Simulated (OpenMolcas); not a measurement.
# A workflow on AlCl (aluminium monochloride)

Wanted: a single-point energy (singlet AlCl, HF/ANO-R0), then a single-point energy (singlet AlCl, CASSCF(2,2)/ANO-R1), then the energy (singlet AlCl, CASPT2(2,2)/ANO-R1), then a single-point energy (triplet AlCl, CASPT2(2,2)/ANO-R1) of AlCl. 

The calculation is run with OpenMolcas 26.06.

**Experimental background.**

For the free AlCl molecule, ultraviolet absorption in laser-ablated gas cooled by helium puts the A¹Π(v′=0) ← X¹Σ⁺(v=0) Q branch of Al³⁵Cl, a peak of overlapping lines, at 38237.4877 ± 0.0005 cm⁻¹ [1]. Laser-induced fluorescence in a cryogenic buffer-gas beam used the same Q transitions, at a nominal wavelength of 261.5 nm [2]. A Dunham fit to the absorption data, which cover only the 0–0 and 1–1 bands, gives a minimum-to-minimum energy Tₑ of 38253.22 ± 0.02 cm⁻¹ [1]. The Q-branch peak lies about 16 cm⁻¹ below this, chiefly because the zero-point energy is smaller in the A state.

For the A state, the fit gives harmonic frequencies ωₑ of 452.54 ± 0.05 cm⁻¹ (Al³⁵Cl) and 447.19 ± 0.05 cm⁻¹ (Al³⁷Cl) [1]; anharmonicity puts the fundamentals about 11 cm⁻¹ lower. The rotational constants Bₑ are 0.24535 ± 0.00002 and 0.23958 ± 0.00002 cm⁻¹, respectively [1]. The equilibrium bond length is reported as 2.1220 Å [1], but Bₑ implies a bond about 0.002 Å longer, so the third decimal is doubtful.

For the a³Π₁ state, two experimental Tₑ values quoted from earlier work are 24593.84 and 24855.46 cm⁻¹ [1]. Their difference is close to the zero-point energy of the triplet state, so the higher value may refer to its v=0 level, counted from the ground-state minimum, rather than to its own minimum. The same two experiments give a³Π₁–a³Π₀ splittings of 65.84 and 62.36 cm⁻¹, and a³Π₂–a³Π₁ splittings of 64.16 and 64.29 cm⁻¹ [1]; the spread is thus much larger for the lower interval.

Sources

[1] "Spectroscopy on the $A^1\Pi \leftarrow X^1\Sigma^+$ Transition of Buffer-Gas Cooled AlCl" (2021, arXiv:2105.01211)
[2] "Low Duty Cycle Pulsed UV Technique for Spectroscopy of Aluminum Monochloride" (2024, arXiv:2406.03483)

The runs below aren't set against these values.

## Step 1: The molecule

AlCl: 2 atoms, total charge 0, spin state singlet. As SMILES, `[Al][Cl]`. The bond length is the measured one.

Bond lengths: Al1–Cl2 2.130 Å.

## Step 2: A single-point energy at HF/ANO-R0 (sfX2C) (run 1)

Input file geom.xyz:

```xyz
2

Al     0.000000     0.000000     0.000000
Cl     0.000000     0.000000     2.130113
```

Input file step1.inp:

```
&GATEWAY
Coord
geom.xyz
Basis
ANO-R0
Group
NoSym
&SEWARD
&SCF
PrOrbitals
1 1
```

Command:

```bash
$ export MOLCAS_MEM=1860
$ pymolcas step1.inp > step1.log
```

Standard output:

```text
--- Start Module: gateway ---
[...]
--- Stop Module: gateway /rc=_RC_ALL_IS_WELL_ ---
--- Start Module: seward ---
[...]
      Basis functions           18
--- Stop Module: seward /rc=_RC_ALL_IS_WELL_ ---
--- Start Module: scf ---
[...]
       Convergence after   8 Iterations
[...]
::    Total SCF energy                               -703.2668289719
[...]
      Total spin, S                                     0.0000000000
[...]
      Total electronic charge=   30.000000
      Total            charge=   -0.000000
[...]
      Dipole Moment (debye):
      Origin of the operator (angstrom)=    0.0000    0.0000    1.2024
                   X=  1.0033E-13               Y=  2.9020E-14               Z= -9.4295E-01           Total=  9.4295E-01
      Quadrupole Moment (debye*angstrom):
[...]
--- Stop Module: scf /rc=_RC_ALL_IS_WELL_ ---
[...]
```

It took 1.7 s on 1 thread of Arm Neoverse V2, shared host; peak memory 0.37 GiB.

## Step 3: The energy at CASSCF(2,2)/ANO-R1 (sfX2C, RICD fitting) (run 2)

geom.xyz is that of step 2.

Input file step2.input:

```
&GATEWAY
Coord
geom.xyz
Basis
ANO-R0
Group
NoSym
&SEWARD
&RASSCF
FileOrb
$CurrDir/step1.ScfOrb
Spin
1
Nactel
2 0 0
Inactive
14
Ras2
2
OrbListing
Nothing
>>> COPY $Project.RunFile RUNFIL1
>>> COPY $Project.RasOrb INPORB
&GATEWAY
Coord
geom.xyz
Basis
ANO-R1
Group
NoSym
RICD
&SEWARD
>>> COPY $Project.RunFile RUNFIL2
&EXPBAS
&RASSCF
FileOrb
$Project.ExpOrb
Spin
1
Nactel
2 0 0
Inactive
14
Ras2
2
OrbListing
Nothing
OrbAppear
Compact
```

Command:

```bash
$ export MOLCAS_MEM=1860
$ pymolcas step2.input > step2.log
```

Standard output:

```text
--- Start Module: gateway ---
[...]
--- Stop Module: gateway /rc=_RC_ALL_IS_WELL_ ---
[...]
      Basis functions           18
[...]
      Number of active orbitals                  2
[...]
      Spin quantum number                      0.0
[...]
      Active orbitals                            2
[...]
      Number of CSFs                             3
[...]
      Number of root(s) required                 1
[...]
      Convergence after  9 iterations
[...]
      printout of CI-coefficients larger than  0.05 for root  1
      energy=    -703.275062
      conf/sym  11     Coeff  Weight
             1  20   0.98964 0.97940
             3  02  -0.14354 0.02060
      Natural orbitals and occupation numbers for root  1
      sym 1:   1.958790   0.041210
      ************************************************************************************************************************
      *                                                    Final results                                                     *
[...]
::    RASSCF root number  1 Total energy:   -703.27506165
[...]
      Basis functions           36
[...]
--- Start Module: expbas ---
[...]
--- Stop Module: expbas /rc=_RC_ALL_IS_WELL_ ---
--- Start Module: rasscf ---
[...]
      Convergence after 10 iterations
[...]
      Natural orbitals and occupation numbers for root  1
      sym 1:   1.952042   0.047958
      ************************************************************************************************************************
      *                                                    Final results                                                     *
[...]
::    RASSCF root number  1 Total energy:   -703.34481515
[...]
      Total electronic charge=   30.000000
      Total            charge=   -0.000000
[...]
      Dipole Moment (debye):
      Origin of the operator (angstrom)=    0.0000    0.0000    1.2024
                   X= -1.7584E-12               Y=  3.4324E-12               Z= -1.6768E+00           Total=  1.6768E+00
      Quadrupole Moment (debye*angstrom):
[...]
--- Stop Module: rasscf /rc=_RC_ALL_IS_WELL_ ---
[...]
```

Run time: 4.5 s. Hardware: 1 thread of Arm Neoverse V2, shared host; peak memory 0.37 GiB.

Run 3 isn't shown in full; the table further down has it.

## Step 4: The triplet: the energy at CASPT2(2,2)/ANO-R1 (sfX2C, RICD fitting, ipea shift 0.25 Eh, pt2 variant SS) (run 4)

Input file step4.inp:

```
>>> EXPORT MOLCAS_PRINT=2

&gateway
 coord
 2
 angstrom
 Al       0.000000       0.000000       0.000000
 Cl       0.000000       0.000000       2.130113
 basis=ANO-R1
 group=NoSym
 ricd

&seward

&rasscf
 fileorb=$CurrDir/step2.RasOrb
 spin=3
 nactel=2 0 0
 inactive=14
 ras2=2
 orblisting=Nothing
 orbappear=Compact

&caspt2
 imaginary=0.2
```

Command:

```bash
$ export MOLCAS_MEM=1860
$ pymolcas step4.inp > step4.log
```

Standard output:

```text
--- Start Module: gateway ---
[...]
--- Stop Module: gateway /rc=_RC_ALL_IS_WELL_ ---
[...]
      Basis functions           36
[...]
--- Start Module: rasscf ---
[...]
      Number of active orbitals                  2
[...]
      Spin quantum number                      1.0
[...]
      Active orbitals                            2
[...]
      Number of CSFs                             1
[...]
      Number of root(s) required                 1
[...]
      Convergence after 14 iterations
[...]
      printout of CI-coefficients larger than  0.05 for root  1
      energy=    -703.251222
      conf/sym  11     Coeff  Weight
             1  uu   1.00000 1.00000
      Natural orbitals and occupation numbers for root  1
      sym 1:   1.000000   1.000000
      ************************************************************************************************************************
      *                                                    Final results                                                     *
[...]
::    RASSCF root number  1 Total energy:   -703.25122163
[...]
      Total electronic charge=   30.000000
      Total            charge=   -0.000000
[...]
      Dipole Moment (debye):
      Origin of the operator (angstrom)=    0.0000    0.0000    1.2024
                   X= -3.0406E-14               Y= -1.4637E-13               Z= -2.6888E+00           Total=  2.6888E+00
      Quadrupole Moment (debye*angstrom):
[...]
--- Stop Module: rasscf /rc=_RC_ALL_IS_WELL_ ---
[...]
--- Start Module: caspt2 ---
[...]
      E2 (Variational):          -0.2243654479
      Total energy:            -703.4755870761
[...]
      Reference weight:           0.93317
[...]
::    CASPT2 Root  1     Total energy:   -703.47558708
[...]
--- Stop Module: caspt2 /rc=_RC_ALL_IS_WELL_ ---
[...]
```

It took 3.3 s on 1 thread of Arm Neoverse V2, shared host; peak memory 0.083 GiB.

## Step 5: All runs side by side

```csv
run,level,integral approximation,active rule,partner,energy (Eh),dipole moment (D) of the reference,wall time
1,HF/ANO-R0 (sfX2C),none,–,base,-703.266829,0.94,1.7 s
2,"CASSCF(2,2)/ANO-R1 (sfX2C, RICD fitting)",RICD,frontier window,base,-703.344815,1.68,4.5 s
3,"CASPT2(2,2)/ANO-R1 (sfX2C, RICD fitting, ipea shift 0.25 Eh, pt2 variant SS)",RICD,frontier window,base,-703.579934,1.68,2.8 s
4,"CASPT2(2,2)/ANO-R1 (sfX2C, RICD fitting, ipea shift 0.25 Eh, pt2 variant SS)",RICD,frontier window,triplet,-703.475587,2.69,3.3 s
```

## Step 6: Summary of results

```
                                        quantity          value
                           triplet: total energy  -703.47559 Eh
         triplet: dipole moment (CASSCF density)         2.69 D
vertical energy of the triplet above the singlet       2.839 eV
```

What this shows: At this shape the triplet lies 2.84 eV (65 kcal/mol) above the singlet. In run 1 the basis is minimal, so the values are rough. All runs together took 12 s, the longest 4.5 s.
